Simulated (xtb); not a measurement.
xtb input (GFN2-xTB):

```bash
xtb mol.xyz --gfn 2 --sp --chrg 0 --uhf 1
```
mol.xyz:
```
6

C      0.12308422     0.72061912    -0.00429280
N     -0.08838777    -0.65459201     0.00350807
H     -0.49686671    -1.03048228     0.84594274
H     -0.52475103    -1.03565837    -0.82245818
H      0.46644963     1.16516893     0.91843734
H      0.43537713     1.15940103    -0.94072157
```

Output:

```
-----------------------------------------------------------
     |                   =====================                   |
     |                           x T B                           |
     |                   =====================                   |
     |                         S. Grimme                         |
     |          Mulliken Center for Theoretical Chemistry        |
     |                    University of Bonn                     |
      -----------------------------------------------------------

   xtb is free software: you can redistribute it and/or modify it under
   the terms of the GNU Lesser General Public License as published by
   the Free Software Foundation, either version 3 of the License, or
   (at your option) any later version.

   xtb is distributed in the hope that it will be useful,
   but WITHOUT ANY WARRANTY; without even the implied warranty of
   MERCHANTABILITY or FITNESS FOR A PARTICULAR PURPOSE.  See the
   GNU Lesser General Public License for more details.

   Cite this work as:
   * C. Bannwarth, E. Caldeweyher, S. Ehlert, A. Hansen, P. Pracht,
     J. Seibert, S. Spicher, S. Grimme, WIREs Comput. Mol. Sci., 2020, 11,
     e01493. DOI: 10.1002/wcms.1493

   for GFN2-xTB:
   * C. Bannwarth, S. Ehlert and S. Grimme., J. Chem. Theory Comput., 2019,
     15, 1652-1671. DOI: 10.1021/acs.jctc.8b01176
   for GFN1-xTB:
   * S. Grimme, C. Bannwarth, P. Shushkov, J. Chem. Theory Comput., 2017,
     13, 1989-2009. DOI: 10.1021/acs.jctc.7b00118
   for GFN0-xTB:
   * P. Pracht, E. Caldeweyher, S. Ehlert, S. Grimme, ChemRxiv, 2019, preprint.
     DOI: 10.26434/chemrxiv.8326202.v1
   for GFN-FF:
   * S. Spicher and S. Grimme, Angew. Chem. Int. Ed., 2020, 59, 15665-15673.
     DOI: 10.1002/anie.202004239

   for ALPB and GBSA implicit solvation:
   * S. Ehlert, M. Stahn, S. Spicher, S. Grimme, J. Chem. Theory Comput.,
     2021, 17, 4250-4261. DOI: 10.1021/acs.jctc.1c00471

   for ddCOSMO and CPCM-X implicit solvation:
   * M. Stahn, S. Ehlert, S. Grimme, J. Phys. Chem. A,
     2023, XX, XXXX-XXXX. DOI: 10.1021/acs.jpca.3c04382

   for DFT-D4:
   * E. Caldeweyher, C. Bannwarth and S. Grimme, J. Chem. Phys., 2017,
     147, 034112. DOI: 10.1063/1.4993215
   * E. Caldeweyher, S. Ehlert, A. Hansen, H. Neugebauer, S. Spicher,
     C. Bannwarth and S. Grimme, J. Chem. Phys., 2019, 150, 154122.
     DOI: 10.1063/1.5090222
   * E. Caldeweyher, J.-M. Mewes, S. Ehlert and S. Grimme, Phys. Chem. Chem. Phys.
     2020, 22, 8499-8512. DOI: 10.1039/D0CP00502A

   for sTDA-xTB:
   * S. Grimme and C. Bannwarth, J. Chem. Phys., 2016, 145, 054103.
     DOI: 10.1063/1.4959605

   in the mass-spec context:
   * V. Asgeirsson, C. Bauer and S. Grimme, Chem. Sci., 2017, 8, 4879.
     DOI: 10.1039/c7sc00601b
   * J. Koopman and S. Grimme, ACS Omega 2019, 4, 12, 15120-15133.
     DOI: 10.1021/acsomega.9b02011

   for metadynamics refer to:
   * S. Grimme, J. Chem. Theory Comput., 2019, 155, 2847-2862
     DOI: 10.1021/acs.jctc.9b00143

   for SPH calculations refer to:
   * S. Spicher and S. Grimme, J. Chem. Theory Comput., 2021, 17, 1701-1714
     DOI: 10.1021/acs.jctc.0c01306

   for ONIOM refer to:
   * C. Plett, A. Katbashev, S. Ehlert, S. Grimme, M. Bursch,
     Phys. Chem. Chem. Phys., 2023, 25, 17860-17868. DOI: 10.1039/D3CP02178E

   for DIPRO refer to:
   * J. Kohn, N. Gildemeister, S. Grimme, D. Fazzi, A. Hansen,
     J. Chem. Phys., 2023, just accepted.

   for PTB refer to:
   * S. Grimme, M. Mueller, A. Hansen, J. Chem. Phys., 2023, 158, 124111.
     DOI: 10.1063/5.0137838

   with help from (in alphabetical order)
   P. Atkinson, C. Bannwarth, F. Bohle, G. Brandenburg, E. Caldeweyher
   M. Checinski, S. Dohm, S. Ehlert, S. Ehrlich, I. Gerasimov, C. Hölzer
   A. Katbashev, J. Kohn, J. Koopman, C. Lavigne, S. Lehtola, F. März, M. Müller,
   F. Musil, H. Neugebauer, J. Pisarek, C. Plett, P. Pracht, F. Pultar,
   J. Seibert, P. Shushkov, S. Spicher, M. Stahn, M. Steiner, T. Strunk,
   J. Stückrath, T. Rose, and J. Unsleber

   ID    Z sym.   atoms
    1    6 C      1
    2    7 N      2
    3    1 H      3-6

           -------------------------------------------------
          |                Calculation Setup                |
           -------------------------------------------------

           -------------------------------------------------
          |                 G F N 2 - x T B                 |
           -------------------------------------------------

        Reference                      10.1021/acs.jctc.8b01176
      * Hamiltonian:
        H0-scaling (s, p, d)           1.850000    2.230000    2.230000
        zeta-weighting                 0.500000
      * Dispersion:
        s8                             2.700000
        a1                             0.520000
        a2                             5.000000
        s9                             5.000000
      * Repulsion:
        kExp                           1.500000    1.000000
        rExp                           1.000000
      * Coulomb:
        alpha                          2.000000
        third order                    shell-resolved
        anisotropic                    true
        a3                             3.000000
        a5                             4.000000
        cn-shift                       1.200000
        cn-exp                         4.000000
        max-rad                        5.000000

          ...................................................
          :                      SETUP                      :
          :.................................................:
          :  # basis functions                  12          :
          :  # atomic orbitals                  12          :
          :  # shells                            8          :
          :  # electrons                        13          :
          :  max. iterations                   250          :
          :  Hamiltonian                  GFN2-xTB          :
          :  restarted?                      false          :
          :  GBSA solvation                  false          :
          :  PC potential                    false          :
          :  electronic temp.          300.0000000     K    :
          :  accuracy                    1.0000000          :
          :  -> integral cutoff          0.2500000E+02      :
          :  -> integral neglect         0.1000000E-07      :
          :  -> SCF convergence          0.1000000E-05 Eh   :
          :  -> wf. convergence          0.1000000E-03 e    :
          :  Broyden damping             0.4000000          :
          :  net charge                          0          :
          :  unpaired electrons                  1          :
          ...................................................

 iter      E             dE          RMSdq      gap      omega  full diag
   1     -7.0462442 -0.704624E+01  0.375E+00    8.87       0.0  T
   2     -7.0904995 -0.442553E-01  0.262E+00    8.19       1.0  T
   3     -7.0963136 -0.581409E-02  0.154E+00    8.51       1.0  T
   4     -7.0965567 -0.243050E-03  0.298E-01    8.52       1.0  T
   5     -7.0965766 -0.199411E-04  0.762E-02    8.47       1.0  T
   6     -7.0965798 -0.320105E-05  0.378E-02    8.50       1.1  T
   7     -7.0965854 -0.557382E-05  0.411E-03    8.49       9.9  T
   8     -7.0965854 -0.328097E-07  0.194E-03    8.49      21.1  T
   9     -7.0965854 -0.161227E-07  0.169E-04    8.49     241.4  T
  10     -7.0965854  0.783640E-11  0.587E-05    8.49     696.0  T

   *** convergence criteria satisfied after 10 iterations ***

         #    Occupation            Energy/Eh            Energy/eV
      -------------------------------------------------------------
         1        2.0000           -0.6158523             -16.7582
         2        2.0000           -0.5640051             -15.3474
         3        2.0000           -0.5329532             -14.5024
         4        2.0000           -0.4850071             -13.1977
         5        2.0000           -0.4377532             -11.9119
         6        2.0000           -0.4375095             -11.9052
         7        1.0000           -0.2597637              -7.0685 (HOMO)
         8                          0.0523051               1.4233 (LUMO)
         9                          0.1712963               4.6612
        10                          0.1717189               4.6727
        11                          0.2797748               7.6131
        12                          0.3608091               9.8181
      -------------------------------------------------------------
                  HL-Gap            0.3120688 Eh            8.4918 eV
             Fermi-level           -0.2261829 Eh           -6.1548 eV

 SCC (total)                   0 d,  0 h,  0 min,  0.003 sec
 SCC setup                      ...        0 min,  0.000 sec (  3.050%)
 Dispersion                     ...        0 min,  0.000 sec (  1.069%)
 classical contributions        ...        0 min,  0.000 sec (  0.699%)
 integral evaluation            ...        0 min,  0.000 sec ( 10.719%)
 iterations                     ...        0 min,  0.002 sec ( 64.028%)
 molecular gradient             ...        0 min,  0.000 sec ( 16.346%)
 printout                       ...        0 min,  0.000 sec (  3.612%)

         :::::::::::::::::::::::::::::::::::::::::::::::::::::
         ::                     SUMMARY                     ::
         :::::::::::::::::::::::::::::::::::::::::::::::::::::
         :: total energy              -7.004782657791 Eh    ::
         :: gradient norm              0.010011775080 Eh/a0 ::
         :: HOMO-LUMO gap              8.491824442837 eV    ::
         ::.................................................::
         :: SCC energy                -7.096585415743 Eh    ::
         :: -> isotropic ES            0.008877276559 Eh    ::
         :: -> anisotropic ES          0.003261753805 Eh    ::
         :: -> anisotropic XC          0.005806370378 Eh    ::
         :: -> dispersion             -0.001338503082 Eh    ::
         :: repulsion energy           0.091802757952 Eh    ::
         :: add. restraining           0.000000000000 Eh    ::
         :: total charge              -0.000000000000 e     ::
         :::::::::::::::::::::::::::::::::::::::::::::::::::::

           -------------------------------------------------
          |                Property Printout                |
           -------------------------------------------------

    * Orbital Energies and Occupations

         #    Occupation            Energy/Eh            Energy/eV
      -------------------------------------------------------------
         1        2.0000           -0.6158523             -16.7582
         2        2.0000           -0.5640051             -15.3474
         3        2.0000           -0.5329532             -14.5024
         4        2.0000           -0.4850071             -13.1977
         5        2.0000           -0.4377532             -11.9119
         6        2.0000           -0.4375095             -11.9052
         7        1.0000           -0.2597637              -7.0685 (HOMO)
         8                          0.0523051               1.4233 (LUMO)
         9                          0.1712963               4.6612
        10                          0.1717189               4.6727
        11                          0.2797748               7.6131
        12                          0.3608091               9.8181
      -------------------------------------------------------------
                  HL-Gap            0.3120688 Eh            8.4918 eV
             Fermi-level           -0.2261829 Eh           -6.1548 eV

     #   Z          covCN         q      C6AA      α(0)
     1   6 C        2.761    -0.101    30.511     9.046
     2   7 N        2.630    -0.243    26.350     7.624
     3   1 H        0.860     0.155     1.367     1.832
Note: The following floating-point exceptions are signalling: IEEE_DENORMAL
normal termination of xtb
     4   1 H        0.860     0.155     1.367     1.832
     5   1 H        0.926     0.017     2.782     2.608
     6   1 H        0.926     0.017     2.782     2.608

 Mol. C6AA /au·bohr⁶  :        265.971204
 Mol. C8AA /au·bohr⁸  :       5394.352805
 Mol. α(0) /au        :         25.549016

Wiberg/Mayer (AO) data.
largest (>0.10) Wiberg bond orders for each atom

 ---------------------------------------------------------------------------
     #   Z sym  total        # sym  WBO       # sym  WBO       # sym  WBO
 ---------------------------------------------------------------------------
     1   6 C    3.326 --     2 N    1.350     5 H    0.984     6 H    0.984
     2   7 N    3.274 --     1 C    1.350     4 H    0.959     3 H    0.959
     3   1 H    0.976 --     2 N    0.959
     4   1 H    0.976 --     2 N    0.959
     5   1 H    1.000 --     1 C    0.984
     6   1 H    1.000 --     1 C    0.984
 ---------------------------------------------------------------------------

Topologies differ in total number of bonds
Writing topology from bond orders to xtbtopo.mol

molecular dipole:
                 x           y           z       tot (Debye)
 q only:       -0.253      -0.367       0.005
   full:       -0.373      -0.429       0.008       1.444
molecular quadrupole (traceless):
                xx          xy          yy          xz          yz          zz
 q only:       -0.529       0.848       0.198       0.012      -0.014       0.331
  q+dip:       -0.996       2.036      -0.539       0.036      -0.028       1.535
   full:       -0.925       2.016      -0.345       0.030      -0.029       1.270

           -------------------------------------------------
          | TOTAL ENERGY               -7.004782657791 Eh   |
          | GRADIENT NORM               0.010011775080 Eh/α |
          | HOMO-LUMO GAP               8.491824442837 eV   |
           -------------------------------------------------

------------------------------------------------------------------------
------------------------------------------------------------------------
 total:
 SCF:
```
